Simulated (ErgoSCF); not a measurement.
# CS (carbon monosulfide) at USVWN5/pcseg-2

What is the vertical ionisation energy of CS (carbon monosulfide) at USVWN5/pcseg-2? 

The results are computed with ErgoSCF 3.8.

**What was measured.**

From NIST CCCBDB, for the gas: dipole moment 1.98 D.

The runs below are set against these values where they give the same quantity.

## Step 1: The structure to begin with

CS has 2 atoms, charge 0, and is taken as a singlet. As SMILES, `[C-]#[S+]`. Geometry: the measured bond length.

Bond lengths: C1–S2 1.535 Å.

## Step 2: The energy at USVWN5/pcseg-2

Contents of ergo.in:

```
set_nthreads(1)
basis = "pcseg-2"
scf.force_unrestricted = 1
scf.output_mulliken_pop = 1
tmpdir = "."
scf.starting_guess_disturbance = 0.02
scf.convergence_threshold = 1e-06
XC.type = "LMG"
scf.max_number_of_iterations = 80
molecule_inline
C      0.00000000     0.00000000     0.00000000
S      0.00000000     0.00000000     2.90061811
EOF
run "SVWN5"
```

The basis set pcseg-2 is read from a file made from the Basis Set Exchange's data (not shown).

On the command line:

```sh
$ ergo ergo.in
```

Log:

```text
[...]
INSC SCF_general constructor, number of basis functions: 64
[...]
INSC Energy   1 =       -156.22924834205
[...]
INDE PURIFICATION CONVERGED after 61 iterations
[...]
INDE PURIFICATION CONVERGED after 75 iterations
[...]
INDE PURIFICATION CONVERGED after 41 iterations
[...]
INDE E(LUMO) - E(HOMO) <=          0.15624516177 =          4.25164746634 eV
[...]
INSC Energy  33 =       -434.52475782979  ( diff     -0.000000000023419 )
[...]
RESC CONVERGED after  33 iterations.
RESC FINAL ENERGY:       -434.52475782979
RESC FINAL <S2> =          0.00000000000
[...]
INSC SCF: dipole_moment_x [atomic units] =      -0.00000000
INSC SCF: dipole_moment_y [atomic units] =      -0.00000000
INSC SCF: dipole_moment_z [atomic units] =       0.78723443
[...]
```

It took 31 s on 1 thread of Arm Neoverse N1, shared host; peak memory 0.26 GiB.

## Step 3: The doublet cation, same level

Contents of ergo.in:

```
set_nthreads("env")
molecule_inline
C  0.00000000 0.00000000 0.00000000
S  0.00000000 0.00000000 2.90061811
EOF
scf.max_number_of_iterations = 80
scf.convergence_threshold = 1e-06
XC.type = "LMG"
basis = "pcseg-2"
scf.starting_guess_disturbance = 0.02
charge = 1
spin_polarization = 1
scf.output_mulliken_pop = 1
tmpdir = "."
run "SVWN5"
```

The basis set pcseg-2 is read from a file made from the Basis Set Exchange's data (not shown).

On the command line:

```sh
$ ergo ergo.in
```

Log:

```text
[...]
INSC SCF_general constructor, number of basis functions: 64
[...]
INSC Energy   1 =       -152.32345669874
[...]
INDE PURIFICATION CONVERGED after 63 iterations
[...]
INDE PURIFICATION CONVERGED after 37 iterations
[...]
INDE PURIFICATION CONVERGED after 45 iterations
[...]
INDE E(LUMO) - E(HOMO) <=          0.06574461758 =          1.78900219098 eV
[...]
INSC Energy  30 =       -434.10305590807  ( diff     -0.000000000054001 )
[...]
RESC CONVERGED after  30 iterations.
RESC FINAL ENERGY:       -434.10305590807
RESC FINAL <S2> =          0.78190786386
[...]
INSC SCF: dipole_moment_x [atomic units] =      -0.00000000
INSC SCF: dipole_moment_y [atomic units] =       0.00000000
INSC SCF: dipole_moment_z [atomic units] =       1.88934120
[...]
```

It took 28 s on 1 thread of Arm Neoverse N1, shared host; peak memory 0.26 GiB.

## Step 4: Outcome

At USVWN5/pcseg-2:

```
                                          quantity          value
                          singlet CS: total energy  -434.52476 Eh
                         singlet CS: dipole moment         2.00 D
                      doublet cation: total energy  -434.10306 Eh
                              doublet cation: ⟨S²⟩          0.782
vertical ionisation energy (to the doublet cation)      11.475 eV
```

What this shows: The vertical ionisation energy comes to 11.48 eV (1107 kJ/mol). Experiment gives 1.98 D for the dipole moment (NIST CCCBDB), so the computed value is 0.02 D (1.1 %) too high.
